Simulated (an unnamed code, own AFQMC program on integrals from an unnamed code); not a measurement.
**CHAl (singlet): AFQMC on the coupled-cluster ladder at scale of all distances = 1.963, 6-31G**

Aim: compute CHAl (singlet) with auxiliary-field quantum Monte Carlo on the same integrals as coupled cluster, and set the energies side by side.

Computed with the unnamed code, Gaussian basis, and an in-house AFQMC program on its integrals; all values are calculated. Level: 6-31G, frozen cores.

To be run: Full CI; CCSD(T) on RHF; PBE (unrestricted); Full CI; CCSDT(Q) on RHF; r2SCAN (unrestricted); PBE0 (unrestricted); B3LYP (unrestricted); wB97M-V (unrestricted); B2PLYP (unrestricted); Phaseless AFQMC, CISD trial on RHF; Free-projection AFQMC, first-order trial on RHF; UHF; CCSD(T) on UHF; Full CI; CCSDT(Q) on UHF; Phaseless AFQMC, single-determinant trial on UHF; Free-projection AFQMC, first-order trial on UHF.

14 further runs of the same task are left out: 2 for a known fault of the program, 12 that didn't finish.

### 1 What is computed

The geometry derives from a PBE0/def2-TZVP stationary point (not a proven minimum). All distances are scaled together.

3 atoms, charge 0, spin multiplicity 1.

Atoms are counted from 1 here; the program's logs count them from 0.

No contacts short enough for the rule that draws bonds.

Coordinates:

```
Al    0.0000    0.0000    0.2175
C     0.0000    0.0000   -3.5584
H     0.0000    0.0000    3.3409
```

### 2 Full CI

in.yaml reads:

```yaml
crystal:
  periodic: [false, false, false]
  atoms:
    - {symbol: Al, position_ang: [0.000000, 0.000000, 0.217512]}
    - {symbol: C, position_ang: [0.000000, 0.000000, -3.558375]}
    - {symbol: H, position_ang: [0.000000, 0.000000, 3.340863]}
basis:
  gaussian: {orbitals: 6-31G}
correlation: {method: fci, electrons: outside_noble_gas}
```

Started as:

```console
$ dft run in.yaml --threads 1 --pin off --events-out ev --progress --plain --max-ram 15360MiB --backend cuda --devices 0, --max-vram 18GiB
```

Standard output, cut to the lines that bear on the results:

```text
Functional definition: HF
  name "HF"
  cite "Fock, Z. Phys. 61, 126 (1930) doi:10.1007/BF01340294"
  parent pbe
[...]
491 factors; integrals over basis functions are off by at most 1.1e-7 eV
[...]
mean field -7616.92709728 eV, -279.9169078864 hartree, gradient 9.9e-7 eV, S^2 0.000000; 13 other end points of the search recorded, 0 dependent functions left out; unrestricted orbitals would lower it
[...]
determinant -7616.92709728 eV, -279.9169078864 hartree, with singles and doubles -7620.72697698 eV, -280.0565508897 hartree
determinant -7616.88757928 eV, -279.9154556267 hartree, with singles and doubles -7620.56113363 eV, -280.0504562589 hartree
determinant -7616.92709728 eV, -279.9169078864 hartree, with singles and doubles -7620.80869019 eV, -280.0595537946 hartree
determinant -7616.88757928 eV, -279.9154556267 hartree, with singles and doubles -7620.63947174 eV, -280.0533351317 hartree
unrestricted determinant -7619.42284708 eV, -280.0086249999 hartree, S^2 1.8301
6 core orbitals not correlated: weight in the atoms' cores, before any rotation towards them, 1.000 or more for the frozen orbitals, at most 0.000 for the correlated occupied ones
reference -7616.92709728 eV, -279.9169078864 hartree; 4, 4 occupied and 14, 14 virtual orbitals, 491 factors
state -7621.90407799 eV, -280.0998085539 hartree
Total energy: -7621.90407799 eV, -280.0998085539 hartree
```

It took 14 s on 1 × NVIDIA H100 80GB HBM3 with 1 thread of AMD EPYC 7R13 (Zen 3), shared host; peak host memory 1.5 GiB.

From the report: 9,363,600 determinants.

### 3 CCSD(T) on RHF

Changes to in.yaml since step 2:

```diff
@@ -8,2 +8,3 @@
   gaussian: {orbitals: 6-31G}
-correlation: {method: fci, electrons: outside_noble_gas}
+magnetization: {spin_polarized: false}
+correlation: {method: ccsd_t, electrons: outside_noble_gas, hamiltonian_folder: ham}
```

The command is unchanged.

Standard output, cut to the lines that bear on the results:

```text
Functional definition: HF
  name "HF"
  cite "Fock, Z. Phys. 61, 126 (1930) doi:10.1007/BF01340294"
  parent pbe
[...]
297 factors; integrals over basis functions are off by at most 2.8e-4 eV
[...]
mean field -7616.92711487 eV, -279.9169085327 hartree, gradient 9.7e-7 eV, S^2 0.000000; 13 other end points of the search recorded, 0 dependent functions left out; unrestricted orbitals would lower it
[...]
determinant -7616.92711487 eV, -279.9169085327 hartree, with singles and doubles -7620.72698006 eV, -280.0565510031 hartree
determinant -7616.88759625 eV, -279.9154562504 hartree, with singles and doubles -7620.56113070 eV, -280.0504561515 hartree
determinant -7609.88101966 eV, -279.6579693098 hartree, with singles and doubles -7613.76975926 eV, -279.8008778544 hartree
determinant -7616.92711487 eV, -279.9169085327 hartree, with singles and doubles -7620.80870139 eV, -280.0595542065 hartree
determinant -7616.88759625 eV, -279.9154562504 hartree, with singles and doubles -7620.63946596 eV, -280.0533349190 hartree
[...]
unrestricted determinant -7620.04807273 eV, -280.0316016186 hartree, S^2 2.0104
6 core orbitals not correlated: weight in the atoms' cores, before any rotation towards them, 1.000 or more for the frozen orbitals, at most 0.000 for the correlated occupied ones
reference -7616.92711487 eV, -279.9169085327 hartree; 4, 4 occupied and 14, 14 virtual orbitals, 297 factors
second order -2.21448124 eV of doubles, -0.00000000 eV of singles
cycle   1  -3.88158708 eV  change   -5.6e-7 eV  update   5.6e-6
[...]
cycle   7  -3.88159854 eV  change   -1.4e-6 eV  update   1.5e-6
perturbative correction -0.10292226 eV, -0.0037823232 hartree
WARN: in the space of 8 natural orbitals, full CI finds another state of this spin 0.438 eV below this run's state, or below the method's energy where it doesn't find this run's state
Total energy: -7620.91163566 eV, -280.0633369711 hartree
```

It took 4.1 s on 1 × NVIDIA H100 80GB HBM3 with 1 thread of AMD EPYC 7R13 (Zen 3), shared host; peak host memory 1.5 GiB.

From the report: correlation -3.9845 eV; T1 0.055; largest double amplitude 0.34. 

This run also writes the integrals to the folder ham.

### 4 PBE (unrestricted)

Changes to in.yaml since step 3:

```diff
@@ -8,3 +8,4 @@
   gaussian: {orbitals: 6-31G}
-magnetization: {spin_polarized: false}
-correlation: {method: ccsd_t, electrons: outside_noble_gas, hamiltonian_folder: ham}
+magnetization: {spin_polarized: true, initial_magnetization: 0}
+hamiltonian: {xc: {name: PBE}}
+output: {orbitals: {seedname: orbitals}}
```

Started as:

```console
$ dft run in.yaml --threads 1 --pin off --events-out ev --progress --plain --max-ram 5120MiB --backend cpu
```

Standard output, cut to the lines that bear on the results:

```text
Functional definition: PBE
  name "PBE"
  cite "Perdew, Burke & Ernzerhof, Phys. Rev. Lett. 77, 3865 (1996) doi:10.1103/PhysRevLett.77.3865"
  parent pbe
[...]
297 factors; integrals over basis functions are off by at most 2.8e-4 eV
[...]
mean field -7633.08147075 eV, -280.5105701617 hartree, gradient 3.3e-6 eV, S^2 1.502723; 24 other end points of the search recorded, 0 dependent functions left out
reference -7633.08150578 eV, -280.5105714491 hartree; 10, 10 occupied and 14, 14 virtual orbitals, 297 factors
Total energy: -7633.08150578 eV, -280.5105714491 hartree
```

Run time: 6 s. Hardware: 1 thread of AMD EPYC 7R13 (Zen 3), shared host; peak memory 1.5 GiB.

From the report: ⟨S²⟩ of the determinant 1.503 (pure singlet: 0.00). The determinant is far from a pure spin state, so its energy mixes those of several spin states (harmless only where they are near-degenerate, as at dissociation).

### 5 Full CI

in.yaml reads:

```yaml
hamiltonian:
  integrals:
    folder: ../ham
correlation: {method: fci}
```

Started as:

```console
$ dft run in.yaml --threads 1 --pin off --events-out ev --progress --plain --max-ram 15360MiB --backend cuda --devices 0, --max-vram 18GiB
```

Standard output:

```text
Functional definition: HF
  name "HF"
  cite "Fock, Z. Phys. 61, 126 (1930) doi:10.1007/BF01340294"
  parent pbe
  exchange = exact_x
  correlation = 0
reference -7616.92711487 eV, -279.9169085327 hartree; 4, 4 occupied and 14, 14 virtual orbitals, 297 factors
state -7621.90398549 eV, -280.0998051546 hartree
Total energy: -7621.90398549 eV, -280.0998051546 hartree
```

Wall time 9 s (1 × NVIDIA H100 80GB HBM3 with 1 thread of AMD EPYC 7R13 (Zen 3), shared host); peak host memory 1.5 GiB.

From the report: 9,363,600 determinants.

### 6 CCSDT(Q) on RHF

in.yaml reads:

```yaml
crystal:
  periodic: [false, false, false]
  atoms:
    - {symbol: Al, position_ang: [0.000000, 0.000000, 0.217512]}
    - {symbol: C, position_ang: [0.000000, 0.000000, -3.558375]}
    - {symbol: H, position_ang: [0.000000, 0.000000, 3.340863]}
basis:
  gaussian: {orbitals: 6-31G}
magnetization: {spin_polarized: false}
correlation: {method: ccsdt_q, electrons: outside_noble_gas}
```

Same command.

Standard output:

```text
Functional definition: HF
  name "HF"
  cite "Fock, Z. Phys. 61, 126 (1930) doi:10.1007/BF01340294"
  parent pbe
  exchange = exact_x
  correlation = 0
491 factors; integrals over basis functions are off by at most 1.1e-7 eV
mean field evaluation 1: about -7614.5536 eV, gradient 1.5e1 eV
mean field evaluation 2: about -7614.5541 eV, gradient 1.5e1 eV
mean field evaluation 4: about -7616.8747 eV, gradient 1.3e0 eV
mean field evaluation 8: about -7616.8876 eV, gradient 1.6e-3 eV
mean field evaluation 16: about -7616.8911 eV, gradient 1.4e-1 eV
mean field evaluation 32: about -7616.7831 eV, gradient 4.0e0 eV
mean field evaluation 64: about -7603.3928 eV, gradient 3.7e1 eV
mean field evaluation 96: about -7605.9256 eV, gradient 1.5e1 eV
mean field evaluation 128: about -7616.9261 eV, gradient 4.5e-2 eV
mean field evaluation 160: about -7616.8876 eV, gradient 6.3e-5 eV
mean field evaluation 192: about -7588.6941 eV, gradient 3.1e1 eV
mean field evaluation 224: about -7609.8774 eV, gradient 9.1e-1 eV
mean field evaluation 256: about -7608.0603 eV, gradient 1.8e-2 eV
mean field evaluation 288: about -7616.9271 eV, gradient 3.5e-2 eV
mean field evaluation 320: about -7609.6395 eV, gradient 3.4e0 eV
mean field evaluation 352: about -7609.3515 eV, gradient 4.8e-4 eV
mean field evaluation 384: about -7616.6409 eV, gradient 4.9e0 eV
mean field -7616.92709728 eV, -279.9169078864 hartree, gradient 9.9e-7 eV, S^2 0.000000; 13 other end points of the search recorded, 0 dependent functions left out; unrestricted orbitals would lower it
[... 1 line left out ...]
determinant -7616.92709728 eV, -279.9169078864 hartree, with singles and doubles -7620.72697698 eV, -280.0565508897 hartree
determinant -7616.88757928 eV, -279.9154556267 hartree, with singles and doubles -7620.56113398 eV, -280.0504562718 hartree
determinant -7609.88109613 eV, -279.6579721201 hartree, with singles and doubles -7613.76847195 eV, -279.8008305467 hartree
determinant -7616.92709728 eV, -279.9169078864 hartree, with singles and doubles -7620.80869074 eV, -280.0595538152 hartree
determinant -7616.88757928 eV, -279.9154556267 hartree, with singles and doubles -7620.63947089 eV, -280.0533351001 hartree
[... 11 lines left out ...]
unrestricted determinant -7620.04817207 eV, -280.0316052692 hartree, S^2 2.0104
6 core orbitals not correlated: weight in the atoms' cores, before any rotation towards them, 1.000 or more for the frozen orbitals, at most 0.000 for the correlated occupied ones
[... 1 line left out ...]
second order -2.21454715 eV of doubles, -0.00000000 eV of singles
[... 358 lines left out ...]
the amplitudes didn't converge, or were refused; trying again from the screening CCSD amplitudes
[... 343 lines left out ...]
Error: not converged in 300 cycles: update norm 4.060e-3, energy change 4.733e-3 eV, smallest ratio of the change in the update to the step in singles and doubles: 1.6e-4
```

Wall time 7 s (1 × NVIDIA H100 80GB HBM3 with 1 thread of AMD EPYC 7R13 (Zen 3), shared host); peak host memory 1.5 GiB.

The run did not converge; it gives no energy for the table.

### 7 r2SCAN (unrestricted)

Changes to in.yaml since step 6:

```diff
@@ -8,3 +8,3 @@
   gaussian: {orbitals: 6-31G}
-magnetization: {spin_polarized: false}
-correlation: {method: ccsdt_q, electrons: outside_noble_gas}
+magnetization: {spin_polarized: true, initial_magnetization: 0}
+hamiltonian: {xc: {name: r2SCAN}}
```

Started as:

```console
$ dft run in.yaml --threads 1 --pin off --events-out ev --progress --plain --max-ram 5120MiB --backend cpu
```

Standard output, cut to the lines that bear on the results:

```text
Functional definition: r2SCAN
  name "r2SCAN"
  cite "Furness, Kaplan, Ning, Perdew & Sun, J. Phys. Chem. Lett. 11, 8208 (2020) doi:10.1021/acs.jpclett.0c02405"
  cite "Furness, Kaplan, Ning, Perdew & Sun, J. Phys. Chem. Lett. 11, 9248 (2020) doi:10.1021/acs.jpclett.0c03077"
  parent r2scan
[...]
297 factors; integrals over basis functions are off by at most 2.8e-4 eV
[...]
mean field -7636.65212461 eV, -280.6417892706 hartree, gradient 2.1e-6 eV, S^2 1.644880; 21 other end points of the search recorded, 0 dependent functions left out
reference -7636.65213932 eV, -280.6417898112 hartree; 10, 10 occupied and 14, 14 virtual orbitals, 297 factors
Total energy: -7636.65213932 eV, -280.6417898112 hartree
```

It took 18 s on 1 thread of AMD EPYC 7R13 (Zen 3), shared host; peak memory 1.5 GiB.

From the report: ⟨S²⟩ of the determinant 1.645 (pure singlet: 0.00). The determinant is far from a pure spin state, so its energy mixes those of several spin states (harmless only where they are near-degenerate, as at dissociation).

### 8 PBE0 (unrestricted)

Changes to in.yaml since step 7:

```diff
@@ -9,2 +9,3 @@
 magnetization: {spin_polarized: true, initial_magnetization: 0}
-hamiltonian: {xc: {name: r2SCAN}}
+hamiltonian: {xc: {name: PBE0}}
+output: {orbitals: {seedname: orbitals}}
```

Same command.

Standard output, cut to the lines that bear on the results:

```text
Functional definition: PBE0
  name "PBE0"
  cite "Adamo & Barone, J. Chem. Phys. 110, 6158 (1999) doi:10.1063/1.478522"
  cite "Perdew, Burke & Ernzerhof, Phys. Rev. Lett. 77, 3865 (1996) doi:10.1103/PhysRevLett.77.3865"
  parent pbe
[...]
297 factors; integrals over basis functions are off by at most 2.8e-4 eV
[...]
mean field -7633.63751152 eV, -280.5310042830 hartree, gradient 3.6e-6 eV, S^2 1.599007; 21 other end points of the search recorded, 0 dependent functions left out
reference -7633.63753875 eV, -280.5310052838 hartree; 10, 10 occupied and 14, 14 virtual orbitals, 297 factors
Total energy: -7633.63753875 eV, -280.5310052838 hartree
```

Wall time 7 s (1 thread of AMD EPYC 7R13 (Zen 3), shared host); peak memory 1.5 GiB.

From the report: ⟨S²⟩ of the determinant 1.599 (pure singlet: 0.00). The determinant is far from a pure spin state, so its energy mixes those of several spin states (harmless only where they are near-degenerate, as at dissociation).

### 9 B3LYP (unrestricted)

Changes to in.yaml since step 8:

```diff
@@ -9,3 +9,2 @@
 magnetization: {spin_polarized: true, initial_magnetization: 0}
-hamiltonian: {xc: {name: PBE0}}
-output: {orbitals: {seedname: orbitals}}
+hamiltonian: {xc: {name: B3LYP}}
```

Launched as before.

Standard output, cut to the lines that bear on the results:

```text
Functional definition: B3LYP
  name "B3LYP"
  cite "Stephens, Devlin, Chabalowski & Frisch, J. Phys. Chem. 98, 11623 (1994) doi:10.1021/j100096a001"
  cite "Becke, Phys. Rev. A 38, 3098 (1988) doi:10.1103/PhysRevA.38.3098"
  cite "Lee, Yang & Parr, Phys. Rev. B 37, 785 (1988) doi:10.1103/PhysRevB.37.785"
  cite "Vosko, Wilk & Nusair, Can. J. Phys. 58, 1200 (1980) doi:10.1139/p80-159"
[...]
297 factors; integrals over basis functions are off by at most 2.8e-4 eV
[...]
mean field -7639.05592152 eV, -280.7301271777 hartree, gradient 1.2e-6 eV, S^2 1.499481; 21 other end points of the search recorded, 0 dependent functions left out
reference -7639.05614433 eV, -280.7301353658 hartree; 10, 10 occupied and 14, 14 virtual orbitals, 297 factors
Total energy: -7639.05614433 eV, -280.7301353658 hartree
```

Run time: 7.5 s. Hardware: 1 thread of AMD EPYC 7R13 (Zen 3), shared host; peak memory 1.5 GiB.

From the report: ⟨S²⟩ of the determinant 1.499 (pure singlet: 0.00). The determinant is far from a pure spin state, so its energy mixes those of several spin states (harmless only where they are near-degenerate, as at dissociation).

### 10 wB97M-V (unrestricted)

Changes to in.yaml since step 9:

```diff
@@ -9,2 +9,3 @@
 magnetization: {spin_polarized: true, initial_magnetization: 0}
-hamiltonian: {xc: {name: B3LYP}}
+hamiltonian: {xc: {name: wB97M-V}}
+output: {orbitals: {seedname: orbitals}}
```

Same command.

Standard output, cut to the lines that bear on the results:

```text
Functional definition: wB97M-V
  name "wB97M-V"
  cite "Mardirossian & Head-Gordon, J. Chem. Phys. 144, 214110 (2016) doi:10.1063/1.4952647"
  cite "Becke, J. Chem. Phys. 107, 8554 (1997) doi:10.1063/1.475007"
  cite "Vydrov & Van Voorhis, J. Chem. Phys. 133, 244103 (2010) doi:10.1063/1.3521275"
  # Of w^i u^j: cxij and so on, Table III.
[...]
  gx(w, u) = 1 - cx + cx01*u + cx10*w
  gss(w, u) = css00 + css04*u^4 + css10*w + css20*w^2 + css43*w^4*u^3
  gos(w, u) = cos00 + cos10*w + (cos20 + cos21*u)*w^2 + (cos60 + cos61*u)*w^6
[...]
      + integral(e_c_pw_mod_opposite_spin*gos(b97_w_opposite, b97_u_opposite)) + vv10(b, c)
297 factors; integrals over basis functions are off by at most 2.8e-4 eV
121 factors; integrals over basis functions are off by at most 1.2e-5 eV
[...]
mean field -7637.06271259 eV, -280.6568781006 hartree, gradient 7.2e-6 eV, S^2 2.000467; 13 other end points of the search recorded, 0 dependent functions left out
reference -7637.06275160 eV, -280.6568795342 hartree; 10, 10 occupied and 14, 14 virtual orbitals, 297 factors
Total energy: -7637.06275160 eV, -280.6568795342 hartree
```

Run time: 29 s. Hardware: 1 thread of AMD EPYC 7R13 (Zen 3), shared host; peak memory 1.5 GiB.

From the report: ⟨S²⟩ of the determinant 2.000 (pure singlet: 0.00). The determinant is far from a pure spin state, so its energy mixes those of several spin states (harmless only where they are near-degenerate, as at dissociation).

### 11 B2PLYP (unrestricted)

Changes to in.yaml since step 10:

```diff
@@ -9,3 +9,3 @@
 magnetization: {spin_polarized: true, initial_magnetization: 0}
-hamiltonian: {xc: {name: wB97M-V}}
-output: {orbitals: {seedname: orbitals}}
+hamiltonian: {xc: {name: B2PLYP}}
+correlation: {electrons: outside_noble_gas}
```

Same command.

Standard output, cut to the lines that bear on the results:

```text
Functional definition: B2PLYP
  name "B2PLYP"
  cite "Grimme, J. Chem. Phys. 124, 034108 (2006) doi:10.1063/1.2148954"
  cite "Becke, Phys. Rev. A 38, 3098 (1988) doi:10.1103/PhysRevA.38.3098"
  cite "Lee, Yang & Parr, Phys. Rev. B 37, 785 (1988) doi:10.1103/PhysRevB.37.785"
[...]
297 factors; integrals over basis functions are off by at most 2.8e-4 eV
[...]
mean field -7632.97383593 eV, -280.5066146548 hartree, gradient 2.0e-8 eV, S^2 2.004940; 22 other end points of the search recorded, 0 dependent functions left out
6 core orbitals not correlated: weight in the atoms' cores, before any rotation towards them, 1.000 or more for the frozen orbitals, at most 0.000 for the correlated occupied ones
reference -7632.97398581 eV, -280.5066201629 hartree; 4, 4 occupied and 14, 14 virtual orbitals, 297 factors
second order -1.49559898 eV of doubles, -0.00000000 eV of singles
Total energy: -7633.37779754 eV, -280.5214599701 hartree
```

Wall time 10 s (1 thread of AMD EPYC 7R13 (Zen 3), shared host); peak memory 1.5 GiB.

From the report: ⟨S²⟩ of the determinant 2.005 (pure singlet: 0.00). The determinant is far from a pure spin state, so its energy mixes those of several spin states (harmless only where they are near-degenerate, as at dissociation).

### 12 Phaseless AFQMC, CISD trial on RHF

It reads the integrals that the CCSD(T) run on this determinant wrote.

Started as:

```console
$ afqmc ham --method phaseless --trial cisd --walkers 4000 --populations 20 --least-time 60 --time-step 0.005 --steps-per-block 50 --equilibration-blocks 40 --max-blocks 4000 --target-error 0.00034 --factor-cut 1e-05 --seed 9104 --release-times 0.24,0.51,0.99,1.62,2.4 --release-step 0.03 --release-every 3 --taylor-order 6
```

Standard output:

```text
orbitals 18  electrons 4 4  factors 89 of 297
reference energy -279.91690853 Eh
CCSD correlation -0.14264669 Eh in 49 cycles, weight of the determinant in the CISD state 0.6809
energy of the start -280.059552 Eh
 block  time / (1/Eh)  mean weight  energy / Eh
     1     0.250  1.0002  -280.057180
     2     0.500  0.9999  -280.056229
     3     0.750  0.9998  -280.055965
     4     1.000  1.0000  -280.055938
     5     1.250  1.0000  -280.056178
     6     1.500  0.9999  -280.056736
     7     1.750  0.9999  -280.056693
     8     2.000  0.9998  -280.056998
     9     2.250  0.9999  -280.057579
    10     2.500  0.9999  -280.057942
    11     2.750  0.9999  -280.059438
    13     3.250  1.0000  -280.058882
    15     3.750  0.9999  -280.058880
    17     4.250  1.0000  -280.059242
    19     4.750  1.0000  -280.059784
    21     5.250  1.0000  -280.059232
    23     5.750  0.9998  -280.059460
    25     6.250  0.9999  -280.060061
    27     6.750  0.9996  -280.061011
    29     7.250  0.9996  -280.059912
    31     7.750  1.0000  -280.057853
    33     8.250  0.9998  -280.059214
    35     8.750  0.9997  -280.059636
    37     9.250  0.9999  -280.060386
    39     9.750  1.0000  -280.059882
    41    10.250  1.0001  -280.059918
    43    10.750  1.0001  -280.061023
    45    11.250  1.0000  -280.059777
    47    11.750  1.0003  -280.062047
    49    12.250  0.9999  -280.060847
    51    12.750  1.0002  -280.059642
    53    13.250  0.9998  -280.061709
    55    13.750  0.9994  -280.062923
    57    14.250  0.9999  -280.064144
    59    14.750  1.0001  -280.062686
    61    15.250  1.0003  -280.063669
    63    15.750  0.9997  -280.061817
    65    16.250  0.9999  -280.061246
    67    16.750  1.0001  -280.059269
    69    17.250  1.0002  -280.059493
    71    17.750  0.9994  -280.061954
    73    18.250  0.9998  -280.060093
    75    18.750  1.0003  -280.061487
    77    19.250  0.9998  -280.060999
    79    19.750  1.0001  -280.061498
    81    20.250  0.9999  -280.061602
    83    20.750  0.9994  -280.061749
    85    21.250  1.0003  -280.061943
    87    21.750  0.9998  -280.060405
    89    22.250  1.0002  -280.061215
    91    22.750  0.9999  -280.060072
    93    23.250  0.9996  -280.061626
    95    23.750  0.9999  -280.061866
    97    24.250  0.9999  -280.060922
    99    24.750  0.9997  -280.059756
error from the spread of 20 populations
released: time / (1/Eh)  energy / Eh  error  mean overlap
  0.24  -280.061667  0.000363  0.9999
  0.51  -280.062041  0.000313  0.9981
  0.99  -280.063294  0.000340  0.9982
  1.62  -280.063942  0.000393  0.9985
  2.40  -280.065228  0.000621  1.0012
energy -280.061088 +/- 0.000316 Eh
```

Hardware: 1 × NVIDIA H100 80GB HBM3 with 2 threads of AMD EPYC 7R13 (Zen 3), shared host.

Energy -7620.8504 ± 0.0086 eV. Caveats: constraint bias not in the error; lower state.

(Part 1 of 2 ends here.)
